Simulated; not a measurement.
Question: TiAl (L1₀ or tetragonal B2, space group No. 123) is relaxed with plane-wave PAW r²SCAN. What lattice parameters of the conventional cell result?

Answer: a = 2.810 Å, c = 4.066 Å.

Measured, for comparison: c (Å) 4.077 [temperature not stated; as given in Rajendra R. Zope, Y. Mishin, Physical review. B, Condensed matter (2003), arXiv:cond-mat/0306298] against 4.066. The calculation is for a static lattice.

Space group P4/mmm (L1₀ or tetragonal B2). The r²SCAN relaxation kept the symmetry of its start; of distortions, only those at the zone centre were tested. No spin polarisation was allowed. Axis ratios of metals converge slowly with the k-mesh, so a and c are less sure than the volume.

Potentials: the later of the program's two PAW sets.
